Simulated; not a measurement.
**Ladder of methods for the magnetic moment of antiferromagnetic (type II) rock-salt NiO**

Reference value: 1.64 μB (measured, temperature not stated, site moment of the metal atom, antiferromagnet; as tabulated in Liu et al. (2019), arXiv:1902.05025).

| level (code) | value (μB) | cell (Å³/atom) |
|---|---|---|
| LDA | 1.14 | 8.37 |
| PBE | 1.37 | 9.21 |
| PBEsol | ? | 8.74 |
| PBE-D3(BJ) | 1.36 | 9.06 |
| PBE-D4 | 1.36 | 9.01 |
| PBEsol-D3(BJ) | ? | 8.66 |
| PBE+U (ortho-atomic projectors) | 1.68 | 9.63 |
| r²SCAN | ? | 9.02 |
| B3LYP (VWN-RPA form) | 1.64 | 9.39 |
| dielectric-dependent PBE hybrid (exact-exchange fraction 0.058) | ? | 9.06 |
| r²SCANh | 1.65 | 9.01 |
| Hartree–Fock | 1.88 | 9.62 |

**Question.** What belongs in the gaps?

**Answer.** 
- PBEsol, value (μB): 1.29
- PBEsol-D3(BJ), value (μB): 1.28
- r²SCAN, value (μB): 1.57
- dielectric-dependent PBE hybrid, value (μB): 1.49

Differences against the reference: LDA -0.50 μB, PBE -0.27 μB, PBEsol -0.35 μB, PBE-D3(BJ) -0.28 μB, PBE-D4 -0.28 μB, PBEsol-D3(BJ) -0.36 μB, PBE+U (ortho-atomic projectors) +0.04 μB, r²SCAN -0.07 μB, B3LYP (VWN-RPA form) 0.00 μB, dielectric-dependent PBE hybrid -0.15 μB, r²SCANh +0.01 μB, Hartree–Fock +0.24 μB.

Against this reference, B3LYP (VWN-RPA form) (0.00 μB), r²SCANh (+0.01 μB) and PBE+U (ortho-atomic projectors) (+0.04 μB) lie nearest, and LDA (-0.50 μB) misses by most. Other published measurements of NiO's moment are higher, so the order of the nearest levels is not settled by this one value.

Computed moments are spin moments: for ferromagnetic elements the cell's total per atom, else within a sphere about the site; measured ones can hold an orbital part. Other magnetic orders were not compared. Spin-polarised runs: LDA (opposed moments), PBE (opposed moments), PBEsol (opposed moments), PBE-D3(BJ) (opposed moments), PBE-D4 (opposed moments), PBEsol-D3(BJ) (opposed moments), PBE+U (ortho-atomic projectors) (opposed moments), r²SCAN (opposed moments), B3LYP (VWN-RPA form) (opposed moments), dielectric-dependent PBE hybrid (opposed moments), r²SCANh (opposed moments), Hartree–Fock (opposed moments). The dielectric-dependent PBE hybrid took an exact-exchange fraction of 0.058 (1/ε∞ as computed). That is well below what NiO's measured ε∞ would give, since the computed ε∞ is far too large, so little exact exchange enters. PBE+U (ortho-atomic projectors): results with U depend on the projectors and the PAW data. PBE+U (ortho-atomic projectors) takes U_eff Ni 6.2 eV. Values are at the level's own relaxed cell; dielectric-dependent PBE hybrid at the measured cell. Among the dispersion-corrected levels, runs warned that an interatomic distance lies near a switch of the dispersion term, which can move the relaxed cell. Cutoffs and k meshes differ between the levels. The program's density-functional and Hartree–Fock values are scalar-relativistic unless marked +SOC, with PAW data made under PBE.

Differences are worked out from the printed values.
